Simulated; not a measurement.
# AlH4+ (triplet): PBE, BLYP, r2SCAN over a scan of the distance Al1–H5, cc-pVDZ, part 2 of 3

Gaussian basis; cc-pVDZ, all electrons in the functionals. The steps go on from the part before.

### 18 BLYP, 2.324 Å

The input, in.yaml:

```yaml
crystal:
  periodic: [false, false, false]
  atoms:
    - {symbol: Al, position_ang: [-0.008179, 0.018154, 0.008030]}
    - {symbol: H, position_ang: [0.613002, 1.428583, 0.633946]}
    - {symbol: H, position_ang: [-0.633132, -1.389262, 0.636964]}
    - {symbol: H, position_ang: [-0.638073, 1.421675, -0.624669]}
    - {symbol: H, position_ang: [0.877136, -1.946952, -0.861196]}
basis:
  gaussian: {orbitals: cc-pVDZ}
total_charge: 1
magnetization: {spin_polarized: true, initial_magnetization: 2}
hamiltonian: {xc: {name: BLYP}}
```

Run with:

```
$ dft run in.yaml --threads 1 --pin off --events-out ev --progress --plain --max-ram 2393MiB
```

What it wrote, shortened:

```text
Functional definition: BLYP
  name "BLYP"
  cite "Becke, Phys. Rev. A 38, 3098 (1988) doi:10.1103/PhysRevA.38.3098"
  cite "Lee, Yang & Parr, Phys. Rev. B 37, 785 (1988) doi:10.1103/PhysRevB.37.785"
[...]
485 factors; their error is unknown
[...]
mean field -6647.92066935 eV, -244.3065784762 hartree, gradient 5.4e-5 eV, S^2 2.009115; 0 other end points of the search recorded, 0 dependent functions left out
reference -6647.92098256 eV, -244.3065899865 hartree; 9, 7 occupied and 29, 31 virtual orbitals, 485 factors
Total energy: -6647.92098256 eV, -244.3065899865 hartree
```

Wall time 0.9 s (1 thread of Arm Neoverse V1, shared host).

From the report: ⟨S²⟩ of the determinant 2.009 (pure triplet: 2.00).

From 1.663 Å: +0.439 eV.

### 19 BLYP, 2.664 Å

The input, in.yaml:

```yaml
crystal:
  periodic: [false, false, false]
  atoms:
    - {symbol: Al, position_ang: [-0.012388, 0.027497, 0.012163]}
    - {symbol: H, position_ang: [0.608792, 1.437926, 0.638079]}
    - {symbol: H, position_ang: [-0.637342, -1.379919, 0.641097]}
    - {symbol: H, position_ang: [-0.642283, 1.431018, -0.620536]}
    - {symbol: H, position_ang: [1.002448, -2.225102, -0.984230]}
basis:
  gaussian: {orbitals: cc-pVDZ}
total_charge: 1
magnetization: {spin_polarized: true, initial_magnetization: 2}
hamiltonian: {xc: {name: BLYP}}
```

The command is unchanged.

What it wrote, shortened:

```text
Functional definition: BLYP
  name "BLYP"
  cite "Becke, Phys. Rev. A 38, 3098 (1988) doi:10.1103/PhysRevA.38.3098"
  cite "Lee, Yang & Parr, Phys. Rev. B 37, 785 (1988) doi:10.1103/PhysRevB.37.785"
[...]
485 factors; their error is unknown
[...]
mean field -6647.78445552 eV, -244.3015727102 hartree, gradient 4.2e-5 eV, S^2 2.006707; 0 other end points of the search recorded, 0 dependent functions left out
reference -6647.78477592 eV, -244.3015844848 hartree; 9, 7 occupied and 29, 31 virtual orbitals, 485 factors
Total energy: -6647.78477592 eV, -244.3015844848 hartree
```

Wall time 0.87 s (1 thread of Arm Neoverse V1, shared host).

From the report: ⟨S²⟩ of the determinant 2.007 (pure triplet: 2.00).

From 1.663 Å: +0.576 eV.

### 20 BLYP, 3.098 Å

The input, in.yaml:

```yaml
crystal:
  periodic: [false, false, false]
  atoms:
    - {symbol: Al, position_ang: [-0.017761, 0.039424, 0.017439]}
    - {symbol: H, position_ang: [0.603419, 1.449853, 0.643355]}
    - {symbol: H, position_ang: [-0.642715, -1.367992, 0.646373]}
    - {symbol: H, position_ang: [-0.647656, 1.442945, -0.615260]}
    - {symbol: H, position_ang: [1.162405, -2.580153, -1.141280]}
basis:
  gaussian: {orbitals: cc-pVDZ}
total_charge: 1
magnetization: {spin_polarized: true, initial_magnetization: 2}
hamiltonian: {xc: {name: BLYP}}
```

The command is unchanged.

What it wrote, shortened:

```text
Functional definition: BLYP
  name "BLYP"
  cite "Becke, Phys. Rev. A 38, 3098 (1988) doi:10.1103/PhysRevA.38.3098"
  cite "Lee, Yang & Parr, Phys. Rev. B 37, 785 (1988) doi:10.1103/PhysRevB.37.785"
[...]
485 factors; their error is unknown
[...]
mean field -6647.71244546 eV, -244.2989263893 hartree, gradient 4.9e-5 eV, S^2 2.006457; 0 other end points of the search recorded, 0 dependent functions left out
reference -6647.71277916 eV, -244.2989386525 hartree; 9, 7 occupied and 29, 31 virtual orbitals, 485 factors
Total energy: -6647.71277916 eV, -244.2989386525 hartree
```

It took 0.78 s on 1 thread of Arm Neoverse V1, shared host.

From the report: ⟨S²⟩ of the determinant 2.006 (pure triplet: 2.00).

From 1.663 Å: +0.648 eV.

### 21 BLYP, 3.584 Å

The input, in.yaml:

```yaml
crystal:
  periodic: [false, false, false]
  atoms:
    - {symbol: Al, position_ang: [-0.023778, 0.052780, 0.023346]}
    - {symbol: H, position_ang: [0.597402, 1.463209, 0.649263]}
    - {symbol: H, position_ang: [-0.648732, -1.354636, 0.652281]}
    - {symbol: H, position_ang: [-0.653673, 1.456301, -0.609352]}
    - {symbol: H, position_ang: [1.341527, -2.977744, -1.317146]}
basis:
  gaussian: {orbitals: cc-pVDZ}
total_charge: 1
magnetization: {spin_polarized: true, initial_magnetization: 2}
hamiltonian: {xc: {name: BLYP}}
```

Launched as before.

What it wrote, shortened:

```text
Functional definition: BLYP
  name "BLYP"
  cite "Becke, Phys. Rev. A 38, 3098 (1988) doi:10.1103/PhysRevA.38.3098"
  cite "Lee, Yang & Parr, Phys. Rev. B 37, 785 (1988) doi:10.1103/PhysRevB.37.785"
[...]
485 factors; their error is unknown
[...]
mean field -6647.66967265 eV, -244.2973545175 hartree, gradient 5.5e-5 eV, S^2 2.007211; 0 other end points of the search recorded, 0 dependent functions left out
reference -6647.67002355 eV, -244.2973674129 hartree; 9, 7 occupied and 29, 31 virtual orbitals, 485 factors
Total energy: -6647.67002355 eV, -244.2973674129 hartree
```

It took 0.87 s on 1 thread of Arm Neoverse V1, shared host.

From the report: ⟨S²⟩ of the determinant 2.007 (pure triplet: 2.00).

From 1.663 Å: +0.690 eV.

### 22 BLYP, 4.588 Å

The input, in.yaml:

```yaml
crystal:
  periodic: [false, false, false]
  atoms:
    - {symbol: Al, position_ang: [-0.036209, 0.080371, 0.035551]}
    - {symbol: H, position_ang: [0.584972, 1.490800, 0.661467]}
    - {symbol: H, position_ang: [-0.661162, -1.327045, 0.664485]}
    - {symbol: H, position_ang: [-0.666103, 1.483892, -0.597148]}
    - {symbol: H, position_ang: [1.711564, -3.799106, -1.680459]}
basis:
  gaussian: {orbitals: cc-pVDZ}
total_charge: 1
magnetization: {spin_polarized: true, initial_magnetization: 2}
hamiltonian: {xc: {name: BLYP}}
```

Launched as before.

What it wrote, shortened:

```text
Functional definition: BLYP
  name "BLYP"
  cite "Becke, Phys. Rev. A 38, 3098 (1988) doi:10.1103/PhysRevA.38.3098"
  cite "Lee, Yang & Parr, Phys. Rev. B 37, 785 (1988) doi:10.1103/PhysRevB.37.785"
[...]
485 factors; their error is unknown
[...]
mean field -6647.62537797 eV, -244.2957267181 hartree, gradient 1.8e-5 eV, S^2 2.007862; 0 other end points of the search recorded, 0 dependent functions left out
reference -6647.62576852 eV, -244.2957410704 hartree; 9, 7 occupied and 29, 31 virtual orbitals, 485 factors
Total energy: -6647.62576852 eV, -244.2957410704 hartree
```

It took 0.87 s on 1 thread of Arm Neoverse V1, shared host.

From the report: ⟨S²⟩ of the determinant 2.008 (pure triplet: 2.00).

From 1.663 Å: +0.735 eV.

### 23 BLYP, 5.649 Å

The input, in.yaml:

```yaml
crystal:
  periodic: [false, false, false]
  atoms:
    - {symbol: Al, position_ang: [-0.049345, 0.109529, 0.048448]}
    - {symbol: H, position_ang: [0.571836, 1.519958, 0.674364]}
    - {symbol: H, position_ang: [-0.674298, -1.297887, 0.677382]}
    - {symbol: H, position_ang: [-0.679239, 1.513050, -0.584251]}
    - {symbol: H, position_ang: [2.102611, -4.667098, -2.064399]}
basis:
  gaussian: {orbitals: cc-pVDZ}
total_charge: 1
magnetization: {spin_polarized: true, initial_magnetization: 2}
hamiltonian: {xc: {name: BLYP}}
```

Launched as before.

What it wrote, shortened:

```text
Functional definition: BLYP
  name "BLYP"
  cite "Becke, Phys. Rev. A 38, 3098 (1988) doi:10.1103/PhysRevA.38.3098"
  cite "Lee, Yang & Parr, Phys. Rev. B 37, 785 (1988) doi:10.1103/PhysRevB.37.785"
[...]
485 factors; their error is unknown
[...]
mean field -6647.61339287 eV, -244.2952862736 hartree, gradient 4.3e-6 eV, S^2 2.007932; 2 other end points of the search recorded, 0 dependent functions left out
reference -6647.61380050 eV, -244.2953012538 hartree; 9, 7 occupied and 29, 31 virtual orbitals, 485 factors
Total energy: -6647.61380050 eV, -244.2953012538 hartree
```

Wall time 1.2 s (1 thread of Arm Neoverse V1, shared host).

From the report: ⟨S²⟩ of the determinant 2.008 (pure triplet: 2.00).

From 1.663 Å: +0.747 eV.

### 24 r2SCAN, 1.310 Å

The input, in.yaml:

```yaml
crystal:
  periodic: [false, false, false]
  atoms:
    - {symbol: Al, position_ang: [0.004376, -0.009712, -0.004296]}
    - {symbol: H, position_ang: [0.625556, 1.400717, 0.621620]}
    - {symbol: H, position_ang: [-0.620578, -1.417128, 0.624638]}
    - {symbol: H, position_ang: [-0.625519, 1.393809, -0.636995]}
    - {symbol: H, position_ang: [0.503413, -1.117410, -0.494264]}
basis:
  gaussian: {orbitals: cc-pVDZ}
total_charge: 1
magnetization: {spin_polarized: true, initial_magnetization: 2}
hamiltonian: {xc: {name: r2SCAN}}
```

Launched as before.

What it wrote, shortened:

```text
Functional definition: r2SCAN
  name "r2SCAN"
  cite "Furness, Kaplan, Ning, Perdew & Sun, J. Phys. Chem. Lett. 11, 8208 (2020) doi:10.1021/acs.jpclett.0c02405"
  cite "Furness, Kaplan, Ning, Perdew & Sun, J. Phys. Chem. Lett. 11, 9248 (2020) doi:10.1021/acs.jpclett.0c03077"
  parent r2scan
[...]
485 factors; their error is unknown
[...]
mean field -6646.76232459 eV, -244.2640100912 hartree, gradient 8.1e-5 eV, S^2 2.012468; 0 other end points of the search recorded, 0 dependent functions left out
reference -6646.76233970 eV, -244.2640106466 hartree; 9, 7 occupied and 29, 31 virtual orbitals, 485 factors
Total energy: -6646.76233970 eV, -244.2640106466 hartree
```

Wall time 2 s (1 thread of Arm Neoverse V1, shared host).

From the report: ⟨S²⟩ of the determinant 2.012 (pure triplet: 2.00).

### 25 r2SCAN, 1.512 Å

The input, in.yaml:

```yaml
crystal:
  periodic: [false, false, false]
  atoms:
    - {symbol: Al, position_ang: [0.001875, -0.004161, -0.001841]}
    - {symbol: H, position_ang: [0.623055, 1.406268, 0.624076]}
    - {symbol: H, position_ang: [-0.623079, -1.411577, 0.627094]}
    - {symbol: H, position_ang: [-0.628020, 1.399360, -0.634539]}
    - {symbol: H, position_ang: [0.577863, -1.282664, -0.567361]}
basis:
  gaussian: {orbitals: cc-pVDZ}
total_charge: 1
magnetization: {spin_polarized: true, initial_magnetization: 2}
hamiltonian: {xc: {name: r2SCAN}}
```

Same command.

What it wrote, shortened:

```text
Functional definition: r2SCAN
  name "r2SCAN"
  cite "Furness, Kaplan, Ning, Perdew & Sun, J. Phys. Chem. Lett. 11, 8208 (2020) doi:10.1021/acs.jpclett.0c02405"
  cite "Furness, Kaplan, Ning, Perdew & Sun, J. Phys. Chem. Lett. 11, 9248 (2020) doi:10.1021/acs.jpclett.0c03077"
  parent r2scan
[...]
485 factors; their error is unknown
[...]
mean field -6647.58692918 eV, -244.2943137510 hartree, gradient 1.6e-5 eV, S^2 2.012841; 0 other end points of the search recorded, 0 dependent functions left out
reference -6647.58694416 eV, -244.2943143016 hartree; 9, 7 occupied and 29, 31 virtual orbitals, 485 factors
Total energy: -6647.58694416 eV, -244.2943143016 hartree
```

It took 1.9 s on 1 thread of Arm Neoverse V1, shared host.

From the report: ⟨S²⟩ of the determinant 2.013 (pure triplet: 2.00).

### 26 r2SCAN, 1.663 Å

The input, in.yaml:

```yaml
crystal:
  periodic: [false, false, false]
  atoms:
    - {symbol: Al, position_ang: [0.000000, 0.000000, 0.000000]}
    - {symbol: H, position_ang: [0.621180, 1.410429, 0.625916]}
    - {symbol: H, position_ang: [-0.624953, -1.407416, 0.628935]}
    - {symbol: H, position_ang: [-0.629895, 1.403521, -0.632699]}
    - {symbol: H, position_ang: [0.633669, -1.406534, -0.622152]}
basis:
  gaussian: {orbitals: cc-pVDZ}
total_charge: 1
magnetization: {spin_polarized: true, initial_magnetization: 2}
hamiltonian: {xc: {name: r2SCAN}}
output: {forces: true}
```

Same command.

What it wrote:

```text
Functional definition: r2SCAN
  name "r2SCAN"
  cite "Furness, Kaplan, Ning, Perdew & Sun, J. Phys. Chem. Lett. 11, 8208 (2020) doi:10.1021/acs.jpclett.0c02405"
  cite "Furness, Kaplan, Ning, Perdew & Sun, J. Phys. Chem. Lett. 11, 9248 (2020) doi:10.1021/acs.jpclett.0c03077"
  parent r2scan
  parameter k0 = 0.174
  parameter k1 = 0.065
  parameter a1 = 4.9479
  exchange = r2scan_x(k0 = k0, k1 = k1, a1 = a1)
  correlation = r2scan_c
485 factors; their error is unknown
mean field evaluation 1: about -6647.4429 eV, gradient 5.5e0 eV
mean field evaluation 2: about -6647.7292 eV, gradient 1.2e0 eV
mean field evaluation 4: about -6647.7449 eV, gradient 1.3e-1 eV
mean field evaluation 8: about -6647.7225 eV, gradient 5.5e-3 eV
mean field -6647.72247881 eV, -244.2992951080 hartree, gradient 8.1e-6 eV, S^2 2.013734; 0 other end points of the search recorded, 0 dependent functions left out
the calculation of the forces begins
reference -6647.72249371 eV, -244.2992956557 hartree; 9, 7 occupied and 29, 31 virtual orbitals, 485 factors
Total energy: -6647.72249371 eV, -244.2992956557 hartree
Atom 0 at     0.000000     0.000000     0.000000 Å, force     0.000000    -0.000001     0.000000 eV/Å
Atom 1 at     0.621180     1.410429     0.625916 Å, force     0.080063     0.054579     0.080584 eV/Å
Atom 2 at    -0.624953    -1.407416     0.628935 Å, force    -0.080547    -0.054192     0.080362 eV/Å
Atom 3 at    -0.629895     1.403521    -0.632699 Å, force    -0.080399     0.053692    -0.080845 eV/Å
Atom 4 at     0.633669    -1.406534    -0.622152 Å, force     0.080882    -0.054078    -0.080101 eV/Å
Dipole moment:    -0.000000     0.000000    -0.000000 e Å
```

Wall time 2.1 s (1 thread of Arm Neoverse V1, shared host).

From the report: ⟨S²⟩ of the determinant 2.014 (pure triplet: 2.00).

### 27 r2SCAN, 1.867 Å

The input, in.yaml:

```yaml
crystal:
  periodic: [false, false, false]
  atoms:
    - {symbol: Al, position_ang: [-0.002521, 0.005595, 0.002475]}
    - {symbol: H, position_ang: [0.618660, 1.416024, 0.628391]}
    - {symbol: H, position_ang: [-0.627474, -1.401821, 0.631409]}
    - {symbol: H, position_ang: [-0.632415, 1.409116, -0.630224]}
    - {symbol: H, position_ang: [0.708703, -1.573085, -0.695823]}
basis:
  gaussian: {orbitals: cc-pVDZ}
total_charge: 1
magnetization: {spin_polarized: true, initial_magnetization: 2}
hamiltonian: {xc: {name: r2SCAN}}
output: {forces: true}
```

Launched as before.

What it wrote:

```text
Functional definition: r2SCAN
  name "r2SCAN"
  cite "Furness, Kaplan, Ning, Perdew & Sun, J. Phys. Chem. Lett. 11, 8208 (2020) doi:10.1021/acs.jpclett.0c02405"
  cite "Furness, Kaplan, Ning, Perdew & Sun, J. Phys. Chem. Lett. 11, 9248 (2020) doi:10.1021/acs.jpclett.0c03077"
  parent r2scan
  parameter k0 = 0.174
  parameter k1 = 0.065
  parameter a1 = 4.9479
  exchange = r2scan_x(k0 = k0, k1 = k1, a1 = a1)
  correlation = r2scan_c
485 factors; their error is unknown
mean field evaluation 1: about -6647.3074 eV, gradient 5.8e0 eV
mean field evaluation 2: about -6647.5703 eV, gradient 2.5e0 eV
mean field evaluation 4: about -6647.6515 eV, gradient 2.0e-1 eV
mean field evaluation 8: about -6647.6285 eV, gradient 1.9e-2 eV
mean field evaluation 16: about -6647.6285 eV, gradient 2.4e-5 eV
mean field -6647.62852397 eV, -244.2958423316 hartree, gradient 2.4e-5 eV, S^2 2.016286; 0 other end points of the search recorded, 0 dependent functions left out
the calculation of the forces begins
reference -6647.62853875 eV, -244.2958428746 hartree; 9, 7 occupied and 29, 31 virtual orbitals, 485 factors
Total energy: -6647.62853875 eV, -244.2958428746 hartree
Atom 0 at    -0.002521     0.005595     0.002475 Å, force     0.022394    -1.187311    -0.015743 eV/Å
Atom 1 at     0.618660     1.416024     0.628391 Å, force     0.141407     0.068056     0.032316 eV/Å
Atom 2 at    -0.627474    -1.401821     0.631409 Å, force     0.088264     0.276999    -0.089256 eV/Å
Atom 3 at    -0.632415     1.409116    -0.630224 Å, force    -0.031837     0.067099    -0.141972 eV/Å
Atom 4 at     0.708703    -1.573085    -0.695823 Å, force    -0.220228     0.775156     0.214655 eV/Å
Dipole moment:     0.061548     0.009884    -0.061233 e Å
```

Run time: 2.4 s. Hardware: 1 thread of Arm Neoverse V1, shared host.

From the report: ⟨S²⟩ of the determinant 2.016 (pure triplet: 2.00).

From 1.663 Å: +0.094 eV.

### 28 r2SCAN, 2.032 Å

The input, in.yaml:

```yaml
crystal:
  periodic: [false, false, false]
  atoms:
    - {symbol: Al, position_ang: [-0.004563, 0.010129, 0.004480]}
    - {symbol: H, position_ang: [0.616617, 1.420558, 0.630397]}
    - {symbol: H, position_ang: [-0.629517, -1.397287, 0.633415]}
    - {symbol: H, position_ang: [-0.634458, 1.413650, -0.628218]}
    - {symbol: H, position_ang: [0.769516, -1.708070, -0.755531]}
basis:
  gaussian: {orbitals: cc-pVDZ}
total_charge: 1
magnetization: {spin_polarized: true, initial_magnetization: 2}
hamiltonian: {xc: {name: r2SCAN}}
```

The command is unchanged.

What it wrote, shortened:

```text
Functional definition: r2SCAN
  name "r2SCAN"
  cite "Furness, Kaplan, Ning, Perdew & Sun, J. Phys. Chem. Lett. 11, 8208 (2020) doi:10.1021/acs.jpclett.0c02405"
  cite "Furness, Kaplan, Ning, Perdew & Sun, J. Phys. Chem. Lett. 11, 9248 (2020) doi:10.1021/acs.jpclett.0c03077"
  parent r2scan
[...]
485 factors; their error is unknown
[...]
mean field -6647.48061205 eV, -244.2904066688 hartree, gradient 5.2e-6 eV, S^2 2.017921; 0 other end points of the search recorded, 0 dependent functions left out
reference -6647.48062682 eV, -244.2904072113 hartree; 9, 7 occupied and 29, 31 virtual orbitals, 485 factors
Total energy: -6647.48062682 eV, -244.2904072113 hartree
```

Wall time 1.9 s (1 thread of Arm Neoverse V1, shared host).

From the report: ⟨S²⟩ of the determinant 2.018 (pure triplet: 2.00).

From 1.663 Å: +0.242 eV.

### 29 r2SCAN, 2.324 Å

The input, in.yaml:

```yaml
crystal:
  periodic: [false, false, false]
  atoms:
    - {symbol: Al, position_ang: [-0.008179, 0.018154, 0.008030]}
    - {symbol: H, position_ang: [0.613002, 1.428583, 0.633946]}
    - {symbol: H, position_ang: [-0.633132, -1.389262, 0.636964]}
    - {symbol: H, position_ang: [-0.638073, 1.421675, -0.624669]}
    - {symbol: H, position_ang: [0.877136, -1.946952, -0.861196]}
basis:
  gaussian: {orbitals: cc-pVDZ}
total_charge: 1
magnetization: {spin_polarized: true, initial_magnetization: 2}
hamiltonian: {xc: {name: r2SCAN}}
output: {forces: true}
```

The command is unchanged.

What it wrote:

```text
Functional definition: r2SCAN
  name "r2SCAN"
  cite "Furness, Kaplan, Ning, Perdew & Sun, J. Phys. Chem. Lett. 11, 8208 (2020) doi:10.1021/acs.jpclett.0c02405"
  cite "Furness, Kaplan, Ning, Perdew & Sun, J. Phys. Chem. Lett. 11, 9248 (2020) doi:10.1021/acs.jpclett.0c03077"
  parent r2scan
  parameter k0 = 0.174
  parameter k1 = 0.065
  parameter a1 = 4.9479
  exchange = r2scan_x(k0 = k0, k1 = k1, a1 = a1)
  correlation = r2scan_c
485 factors; their error is unknown
mean field evaluation 1: about -6646.6356 eV, gradient 7.3e0 eV
mean field evaluation 2: about -6646.8182 eV, gradient 5.6e0 eV
mean field evaluation 4: about -6647.2683 eV, gradient 2.7e-1 eV
mean field evaluation 8: about -6647.2444 eV, gradient 5.4e-3 eV
mean field evaluation 16: about -6647.2444 eV, gradient 4.4e-5 eV
mean field -6647.24435434 eV, -244.2817243579 hartree, gradient 4.4e-5 eV, S^2 2.015864; 0 other end points of the search recorded, 0 dependent functions left out
the calculation of the forces begins
reference -6647.24436925 eV, -244.2817249059 hartree; 9, 7 occupied and 29, 31 virtual orbitals, 485 factors
Total energy: -6647.24436925 eV, -244.2817249059 hartree
Atom 0 at    -0.008179     0.018154     0.008030 Å, force    -0.558002    -1.735679     0.564185 eV/Å
Atom 1 at     0.613002     1.428583     0.633946 Å, force     0.236144     0.129223    -0.050182 eV/Å
Atom 2 at    -0.633132    -1.389262     0.636964 Å, force     0.402891     0.802195    -0.404880 eV/Å
Atom 3 at    -0.638073     1.421675    -0.624669 Å, force     0.050893     0.128200    -0.236549 eV/Å
Atom 4 at     0.877136    -1.946952    -0.861196 Å, force    -0.131927     0.676061     0.127426 eV/Å
Dipole moment:     0.156410     0.035100    -0.155666 e Å
```

Run time: 2.2 s. Hardware: 1 thread of Arm Neoverse V1, shared host.

From the report: ⟨S²⟩ of the determinant 2.016 (pure triplet: 2.00).

From 1.663 Å: +0.478 eV.

### 30 r2SCAN, 2.664 Å

The input, in.yaml:

```yaml
crystal:
  periodic: [false, false, false]
  atoms:
    - {symbol: Al, position_ang: [-0.012388, 0.027497, 0.012163]}
    - {symbol: H, position_ang: [0.608792, 1.437926, 0.638079]}
    - {symbol: H, position_ang: [-0.637342, -1.379919, 0.641097]}
    - {symbol: H, position_ang: [-0.642283, 1.431018, -0.620536]}
    - {symbol: H, position_ang: [1.002448, -2.225102, -0.984230]}
basis:
  gaussian: {orbitals: cc-pVDZ}
total_charge: 1
magnetization: {spin_polarized: true, initial_magnetization: 2}
hamiltonian: {xc: {name: r2SCAN}}
```

Launched as before.

What it wrote, shortened:

```text
Functional definition: r2SCAN
  name "r2SCAN"
  cite "Furness, Kaplan, Ning, Perdew & Sun, J. Phys. Chem. Lett. 11, 8208 (2020) doi:10.1021/acs.jpclett.0c02405"
  cite "Furness, Kaplan, Ning, Perdew & Sun, J. Phys. Chem. Lett. 11, 9248 (2020) doi:10.1021/acs.jpclett.0c03077"
  parent r2scan
[...]
485 factors; their error is unknown
[...]
mean field -6647.07358606 eV, -244.2754487394 hartree, gradient 4.2e-5 eV, S^2 2.012101; 0 other end points of the search recorded, 0 dependent functions left out
reference -6647.07360122 eV, -244.2754492965 hartree; 9, 7 occupied and 29, 31 virtual orbitals, 485 factors
Total energy: -6647.07360122 eV, -244.2754492965 hartree
```

Run time: 1.9 s. Hardware: 1 thread of Arm Neoverse V1, shared host.

From the report: ⟨S²⟩ of the determinant 2.012 (pure triplet: 2.00).

From 1.663 Å: +0.649 eV.

### 31 r2SCAN, 3.098 Å

The input, in.yaml:

```yaml
crystal:
  periodic: [false, false, false]
  atoms:
    - {symbol: Al, position_ang: [-0.017761, 0.039424, 0.017439]}
    - {symbol: H, position_ang: [0.603419, 1.449853, 0.643355]}
    - {symbol: H, position_ang: [-0.642715, -1.367992, 0.646373]}
    - {symbol: H, position_ang: [-0.647656, 1.442945, -0.615260]}
    - {symbol: H, position_ang: [1.162405, -2.580153, -1.141280]}
basis:
  gaussian: {orbitals: cc-pVDZ}
total_charge: 1
magnetization: {spin_polarized: true, initial_magnetization: 2}
hamiltonian: {xc: {name: r2SCAN}}
```

Launched as before.

What it wrote, shortened:

```text
Functional definition: r2SCAN
  name "r2SCAN"
  cite "Furness, Kaplan, Ning, Perdew & Sun, J. Phys. Chem. Lett. 11, 8208 (2020) doi:10.1021/acs.jpclett.0c02405"
  cite "Furness, Kaplan, Ning, Perdew & Sun, J. Phys. Chem. Lett. 11, 9248 (2020) doi:10.1021/acs.jpclett.0c03077"
  parent r2scan
[...]
485 factors; their error is unknown
[...]
mean field -6646.97302721 eV, -244.2717532699 hartree, gradient 2.1e-5 eV, S^2 2.012136; 0 other end points of the search recorded, 0 dependent functions left out
reference -6646.97304290 eV, -244.2717538465 hartree; 9, 7 occupied and 29, 31 virtual orbitals, 485 factors
Total energy: -6646.97304290 eV, -244.2717538465 hartree
```

Run time: 2.1 s. Hardware: 1 thread of Arm Neoverse V1, shared host.

From the report: ⟨S²⟩ of the determinant 2.012 (pure triplet: 2.00).

From 1.663 Å: +0.749 eV.

[end of part 2 of 3]
